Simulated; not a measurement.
# CH2 (singlet): one geometry, many settings at angle H2–C1–H3 = 101.6°

What do other methods and options give for CH2 (singlet) at this geometry, and how long do they take?

Program: an electronic-structure code, Gaussian basis. Level of theory: the settings change from run to run. These are calculated values, not measurements.

9 further runs of the same task are left out: 1 for a mislabelled method, 7 that didn't finish, 1 set aside as unsound or not needed.

## (1) The system

The geometry derives from a PBE0/def2-TZVP stationary point (not a proven minimum). One angle is set to the value named; bond lengths are kept.

3 atoms, charge 0, spin multiplicity 1.

Atoms are counted from 1 here; the program's logs count them from 0.

Bond lengths: C1–H2 1.113 Å, C1–H3 1.113 Å. Angles: H2–C1–H3 101.6°.

## (2) MP2 on UHF/cc-pVDZ

Contents of in.yaml:

```yaml
crystal:
  periodic: [false, false, false]
  atoms:
    - {symbol: C, position_ang: [0.000000, -0.101062, 0.000000]}
    - {symbol: H, position_ang: [0.000000, 0.602132, -0.862093]}
    - {symbol: H, position_ang: [0.000000, 0.602132, 0.862093]}
basis:
  gaussian: {orbitals: cc-pVDZ, point_charges: [{charge: -0.50, position_ang: [4.165, -0.946, 0.282]}]}
magnetization: {spin_polarized: true, initial_magnetization: 0}
correlation: {method: mp2, electrons: all}
output: {forces: true}
```

Run with:

```console
> dft run in.yaml --threads 1 --pin off --events-out ev --progress --plain --max-ram 2393MiB
```

The log of the run:

```text
Functional definition: HF
  name "HF"
  cite "Fock, Z. Phys. 61, 126 (1930) doi:10.1007/BF01340294"
  parent pbe
  exchange = exact_x
  correlation = 0
221 factors; integrals over basis functions are off by at most 6.1e-4 eV
mean field evaluation 1: about -1057.6996 eV, gradient 6.3e0 eV
mean field evaluation 2: about -1057.6992 eV, gradient 6.3e0 eV
mean field evaluation 4: about -1058.0137 eV, gradient 3.4e-1 eV
mean field evaluation 8: about -1058.0160 eV, gradient 1.9e-6 eV
mean field evaluation 16: about -1058.4970 eV, gradient 3.2e-6 eV
mean field -1058.49702535 eV, -38.8990482067 hartree, gradient 6.3e-6 eV, S^2 0.701169; 2 other end points of the search recorded, 0 dependent functions left out
reference -1058.49702535 eV, -38.8990482067 hartree; 4, 4 occupied and 20, 20 virtual orbitals, 221 factors
second order -2.73806108 eV of doubles, -0.00000000 eV of singles
the calculation of the forces begins
Total energy: -1061.23508644 eV, -38.9996700955 hartree
Atom 0 at     0.000000    -0.101062     0.000000 Å, force    -0.167845     0.825664     0.004885 eV/Å
Atom 1 at     0.000000     0.602132    -0.862093 Å, force     0.084622    -0.420634    -0.350911 eV/Å
Atom 2 at     0.000000     0.602132     0.862093 Å, force     0.082777    -0.433202     0.346378 eV/Å
Dipole moment:     0.029721     0.280753     0.002993 e Å
```

It took 0.15 s on 1 thread of Arm Neoverse V1, shared host.

From the report: ⟨S²⟩ of the determinant 0.701 (pure singlet: 0.00). The determinant is far from a pure spin state, so its energy mixes those of several spin states (harmless only where they are near-degenerate, as at dissociation).

## (3) CISD/cc-pVDZ

Contents of in.yaml:

```yaml
crystal:
  periodic: [false, false, false]
  atoms:
    - {symbol: C, position_ang: [0.000000, -0.101062, 0.000000]}
    - {symbol: H, position_ang: [0.000000, 0.602132, -0.862093]}
    - {symbol: H, position_ang: [0.000000, 0.602132, 0.862093]}
basis:
  gaussian: {orbitals: cc-pVDZ}
correlation: {active_space: {ras: {orbitals: [4, 0, 20], electrons: 8, max_holes: 2, max_particles: 2}, fixed_orbitals: true}}
```

Same command.

The log of the run:

```text
Functional definition: HF
  name "HF"
  cite "Fock, Z. Phys. 61, 126 (1930) doi:10.1007/BF01340294"
  parent pbe
  exchange = exact_x
  correlation = 0
221 factors; integrals over basis functions are off by at most 5.7e-4 eV
mean field evaluation 1: about -1057.6904 eV, gradient 9.0e0 eV
mean field evaluation 2: about -1057.6899 eV, gradient 9.0e0 eV
mean field evaluation 4: about -1058.0046 eV, gradient 4.8e-1 eV
mean field evaluation 8: about -1058.0070 eV, gradient 7.9e-7 eV
mean field -1058.00697330 eV, -38.8810391259 hartree, gradient 3.9e-6 eV, S^2 0.000000; 0 other end points of the search recorded, 0 dependent functions left out
reference -1058.00697330 eV, -38.8810391259 hartree; 4, 4 occupied and 20, 20 virtual orbitals, 221 factors
state -1061.67252932 eV, -39.0157458250 hartree
Total energy: -1061.67252932 eV, -39.0157458250 hartree
```

Wall time 0.57 s (1 thread of Arm Neoverse V1, shared host).

From the report: 2,569 determinants.

## (4) CCSDT(Q) on RHF/def2-SVP

Contents of in.yaml:

```yaml
crystal:
  periodic: [false, false, false]
  atoms:
    - {symbol: C, position_ang: [0.000000, -0.101062, 0.000000]}
    - {symbol: H, position_ang: [0.000000, 0.602132, -0.862093]}
    - {symbol: H, position_ang: [0.000000, 0.602132, 0.862093]}
basis:
  gaussian: {orbitals: def2-SVP}
magnetization: {spin_polarized: false}
correlation: {method: ccsdt_q, electrons: valence}
scf: {lower_state_search: light}
```

Same command.

The log of the run, shortened:

```text
Functional definition: HF
  name "HF"
  cite "Fock, Z. Phys. 61, 126 (1930) doi:10.1007/BF01340294"
  parent pbe
[...]
422 factors; integrals over basis functions are off by at most 1.1e-7 eV
[...]
mean field -1057.02931932 eV, -38.8451110047 hartree, gradient 1.4e-6 eV, S^2 0.000000; 0 other end points of the search recorded, 0 dependent functions left out; unrestricted orbitals would lower it
1 core orbitals not correlated: weight in the atoms' cores, before any rotation towards them, 1.000 or more for the frozen orbitals, at most 0.000 for the correlated occupied ones
reference -1057.02931932 eV, -38.8451110047 hartree; 3, 3 occupied and 20, 20 virtual orbitals, 422 factors
second order -2.97445528 eV of doubles, -0.00000000 eV of singles
cycle   1  -3.46261552 eV  change   -4.9e-1 eV  update   5.4e-2
[...]
cycle  14  -3.80961075 eV  change    2.5e-7 eV  update   2.2e-7
perturbative correction -0.00366433 eV, -0.0001346615 hartree
Total energy: -1060.84259439 eV, -38.9852462790 hartree
```

Run time: 0.63 s. Hardware: 1 thread of Arm Neoverse V1, shared host.

From the report: correlation -3.8133 eV; T1 0.010; largest double amplitude 0.18.

## (5) CASSCF(6,6)/def2-mTZVP

Contents of in.yaml:

```yaml
crystal:
  periodic: [false, false, false]
  atoms:
    - {symbol: C, position_ang: [0.000000, -0.101062, 0.000000]}
    - {symbol: H, position_ang: [0.000000, 0.602132, -0.862093]}
    - {symbol: H, position_ang: [0.000000, 0.602132, 0.862093]}
basis:
  gaussian: {orbitals: def2-mTZVP}
correlation: {active_space: {window: {electrons: 6, orbitals: 6}}}
```

Launched as before.

The log of the run:

```text
Functional definition: HF
  name "HF"
  cite "Fock, Z. Phys. 61, 126 (1930) doi:10.1007/BF01340294"
  parent pbe
  exchange = exact_x
  correlation = 0
247 factors; integrals over basis functions are off by at most 1.1e-3 eV
mean field evaluation 1: about -1057.7645 eV, gradient 9.4e0 eV
mean field evaluation 2: about -1057.7622 eV, gradient 9.4e0 eV
mean field evaluation 4: about -1058.1180 eV, gradient 6.4e-1 eV
mean field evaluation 8: about -1058.1215 eV, gradient 6.1e-4 eV
mean field -1058.12149536 eV, -38.8852477341 hartree, gradient 2.2e-6 eV, S^2 0.000000; 0 other end points of the search recorded, 0 dependent functions left out
reference -1058.12149536 eV, -38.8852477341 hartree; 4, 4 occupied and 21, 21 virtual orbitals, 247 factors
state -1059.76665200 eV, -38.9457061252 hartree
Total energy: -1059.76665200 eV, -38.9457061252 hartree
```

Run time: 0.21 s. Hardware: 1 thread of Arm Neoverse V1, shared host.

From the report: 400 determinants; active occupations 1.98, 1.98, 1.92, 0.08, 0.02, 0.02.

## (6) CCSDT on RHF/x2c-TZVPPall

in.yaml, as its differences from that of step 5:

```diff
@@ -7,3 +7,5 @@
 basis:
-  gaussian: {orbitals: def2-mTZVP}
-correlation: {active_space: {window: {electrons: 6, orbitals: 6}}}
+  gaussian: {orbitals: x2c-TZVPPall}
+magnetization: {spin_polarized: false}
+correlation: {method: ccsdt, electrons: outside_noble_gas}
+accuracy: high
```

Same command.

The log of the run, shortened:

```text
Functional definition: HF
  name "HF"
  cite "Fock, Z. Phys. 61, 126 (1930) doi:10.1007/BF01340294"
  parent pbe
[...]
938 factors; integrals over basis functions are off by at most 2.8e-9 eV
[...]
mean field -1058.74656298 eV, -38.9082185455 hartree, gradient 1.0e-8 eV, S^2 0.000000; 0 other end points of the search recorded, 0 dependent functions left out; unrestricted orbitals would lower it
[...]
1 core orbitals not correlated: weight in the atoms' cores, before any rotation towards them, 1.000 or more for the frozen orbitals, at most 0.000 for the correlated occupied ones
reference -1058.74656298 eV, -38.9082185455 hartree; 3, 3 occupied and 55, 55 virtual orbitals, 938 factors
second order -3.75691396 eV of doubles, -0.00000000 eV of singles
cycle   1  -4.22178658 eV  change   -4.6e-1 eV  update   5.6e-2
[...]
cycle  27  -4.60960224 eV  change   9.5e-11 eV  update  1.4e-10
Total energy: -1063.35616523 eV, -39.0776183034 hartree
Relativity: scalar
```

Wall time 12 s (1 thread of Arm Neoverse V1, shared host).

From the report: correlation -4.6096 eV; T1 0.009; largest double amplitude 0.15.

## (7) CCSDT/def2-TZVP

in.yaml, as its differences from that of step 6:

```diff
@@ -7,5 +7,7 @@
 basis:
-  gaussian: {orbitals: x2c-TZVPPall}
-magnetization: {spin_polarized: false}
+  gaussian: {orbitals: def2-TZVP, point_charges: [{charge: 0.50, position_ang: [3.200, 0.850, -0.390]}]}
+magnetization: {spin_polarized: true, initial_magnetization: 0}
+hamiltonian: {xc: {name: B3LYP}, pseudopotentials: {relativity: scalar}}
 correlation: {method: ccsdt, electrons: outside_noble_gas}
 accuracy: high
+scf: {lower_state_search: full}
```

Same command.

The log of the run, shortened:

```text
Functional definition: B3LYP
  name "B3LYP"
  cite "Stephens, Devlin, Chabalowski & Frisch, J. Phys. Chem. 98, 11623 (1994) doi:10.1021/j100096a001"
  cite "Becke, Phys. Rev. A 38, 3098 (1988) doi:10.1103/PhysRevA.38.3098"
  cite "Lee, Yang & Parr, Phys. Rev. B 37, 785 (1988) doi:10.1103/PhysRevB.37.785"
  cite "Vosko, Wilk & Nusair, Can. J. Phys. 58, 1200 (1980) doi:10.1139/p80-159"
[...]
679 factors; integrals over basis functions are off by at most 3.5e-9 eV
[...]
mean field -1065.88554367 eV, -39.1705712466 hartree, gradient 1.0e-8 eV, S^2 0.628683; 6 other end points of the search recorded, 0 dependent functions left out
1 core orbitals not correlated: weight in the atoms' cores, before any rotation towards them, 1.000 or more for the frozen orbitals, at most 0.000 for the correlated occupied ones
reference -1058.97424596 eV, -38.9165857404 hartree; 3, 3 occupied and 39, 39 virtual orbitals, 679 factors
second order -3.37320451 eV of doubles, -0.12451476 eV of singles
cycle   1  -3.86843951 eV  change   -3.7e-1 eV  update   4.6e-2
[...]
cycle  99  -4.18235752 eV  change  -6.2e-11 eV  update  1.4e-10
WARN: the results are in doubt because among natural orbitals the method converges to other amplitudes
Total energy: -1063.15660348 eV, -39.0702845443 hartree
Relativity: scalar
In doubt: among natural orbitals the method converges to other amplitudes
```

Wall time 90 s (1 thread of Arm Neoverse V1, shared host).

From the report: ⟨S²⟩ of the determinant 0.629 (pure singlet: 0.00); correlation -4.1824 eV; T1 0.199; largest double amplitude 0.74. The determinant is far from a pure spin state, so its energy mixes those of several spin states (harmless only where they are near-degenerate, as at dissociation). The orbitals are Kohn-Sham ones, so correlation energy and T1 don't compare with those on Hartree-Fock orbitals. The program marks this result as in doubt; its last lines say why.

## (8) All runs side by side

 † marks a result that the program doubts.

| level | correlated | functions | energy (eV) | time |
| --- | --- | --- | --- | --- |
| MP2 on UHF/cc-pVDZ (beside a point charge) | all | 24 | -1061.2351 | 0.15 s |
| CISD/cc-pVDZ | all | 24 | -1061.6725 | 0.57 s |
| CCSDT(Q) on RHF/def2-SVP | valence | 24 | -1060.8426 | 0.63 s |
| CASSCF(6,6)/def2-mTZVP |  | 25 | -1059.7667 | 0.21 s |
| CCSDT on RHF/x2c-TZVPPall | outside noble gas | 59 | -1063.3562 | 12 s |
| CCSDT/def2-TZVP (beside a point charge, on B3LYP orbitals, relativity set) † | outside noble gas | 43 | -1063.1566 | 90 s |

## (9) Outcome

| quantity | value |
| --- | --- |
| runs | 6 |
| quickest | MP2 on UHF/cc-pVDZ (beside a point charge), 0.15 s |
| slowest | CCSDT/def2-TZVP (beside a point charge, on B3LYP orbitals, relativity set) †, 90 s |

Total energies in different bases, with other cores or another treatment of relativity can't be set against each other. CCSDT/def2-TZVP (beside a point charge, on B3LYP orbitals, relativity set) † took 597 times as long as MP2 on UHF/cc-pVDZ (beside a point charge); the jobs differ in more than the method.
